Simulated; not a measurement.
With plane-wave PAW LDA, BaO in the rock salt structure (Fm-3m) relaxes to a = 5.434 Å. Ba has 6 nearest neighbours from 2.72 Å (octahedral); O has 6 nearest neighbours from 2.72 Å (octahedral). Against the elements it lies at -2.69 eV/atom, with no fitted shifts.

It is gapped at this level: 1.68 eV (direct). The valence maximum lies at X and the conduction minimum at X (3 equivalent valleys). The electron mass is 0.37, 0.37, 1.2 mₑ (principal values). The hole mass is 0.38, 3.2, 3.2 mₑ (principal values).

An equation-of-state fit gives a bulk modulus of 85.8 GPa. The relaxed-ion elastic constants in GPa are C11 = 153, C12 = 52.6, C44 = 34.0. The elastic constants imply a Debye temperature near 306 K. Perturbation theory gives ε∞ = 4.28. Letting the ions move raises it to ε0 = 94.9. Born charges are Ba +2.80, O -2.80 e. The phonon dispersion is stable (no imaginary branch). Without the LO–TO term the highest mode at Γ lies at 86 cm⁻¹.

Measured, for comparison: gap (eV) 4.40 [temperature not stated; as given in arXiv:2211.14644] against 1.68 (no spin–orbit coupling); a (Å) 5.540 [room temperature; 300 K; as given in Juan A. Santana, Jaron T. Krogel, Paul R. C. Kent et al., The Journal of Chemical Physics (2016), arXiv:1608.06321] against 5.434; B₀ (GPa) 74.1 [room temperature; 300 K; as given in Juan A. Santana, Jaron T. Krogel, Paul R. C. Kent et al., The Journal of Chemical Physics (2016), arXiv:1608.06321] against 85.8. The calculation is for a static lattice.

The LDA relaxation kept the symmetry of its start. The references are the lowest solids computed at this level, not always the standard phases (solids in place of the gases). Scalar-relativistic: spin–orbit coupling is off unless named, which matters more the heavier the elements.

Potentials: the later of the program's two PAW sets.
